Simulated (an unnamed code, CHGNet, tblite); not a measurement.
## Lattice constant a of zinc-blende GaP: levels of theory against measurement

Reference value: 5.439 Å (measured, static lattice: zero-point anharmonic expansion removed; as tabulated in Mejia-Rodriguez and Trickey (2018), arXiv:1807.09216).

| level (code) | value (Å) | error (%) |
|---|---|---|
| GFN2-xTB (tblite) | 5.687 | +4.56 |
| CHGNet-r²SCAN (CHGNet) | 5.458 | +0.35 |
| LDA (unnamed code) | 5.391 | -0.88 |
| PBE (unnamed code) | 5.506 | +1.23 |
| PBE-D3(BJ) (unnamed code) | 5.446 | +0.13 |
| PBE-D4 (unnamed code) | 5.433 | -0.11 |
| rVV10 (unnamed code) | 5.525 | +1.58 |
| r²SCAN (unnamed code) | 5.451 | +0.22 |
| r²SCAN-D4 (unnamed code) | 5.430 | -0.17 |
| r²SCAN+rVV10 (unnamed code) | 5.436 | -0.06 |
| HSE06 (unnamed code) | 5.465 | +0.48 |
| PBE0 (unnamed code) | 5.460 | +0.39 |

Nearest, and too close to rank given doubts on the reference and the settings: r²SCAN+rVV10 (-0.06 %), PBE-D4 (-0.11 %), PBE-D3(BJ) (+0.13 %), r²SCAN-D4 (-0.17 %), r²SCAN (+0.22 %). Farthest off: GFN2-xTB (+4.56 %). Within 0.5 %: CHGNet-r²SCAN, PBE-D3(BJ), PBE-D4, r²SCAN, r²SCAN-D4, r²SCAN+rVV10, HSE06, PBE0. The lowest first-principles rung that does so: DFT without exact exchange (PBE-D3(BJ), PBE-D4, r²SCAN, r²SCAN-D4, r²SCAN+rVV10).

GFN2-xTB: the method was fitted mainly to molecules. GFN2-xTB: the run uses a supercell at the zone centre in place of a k mesh. Cutoffs and k meshes differ between the levels. The unnamed code's density-functional and Hartree–Fock values are scalar-relativistic unless marked +SOC, with PAW data made under PBE.

Machine-learned potentials (CHGNet-r²SCAN) are trained on DFT data, which may include these solids.

Differences are worked out from the printed values.

The unnamed code is a program for electronic structure.
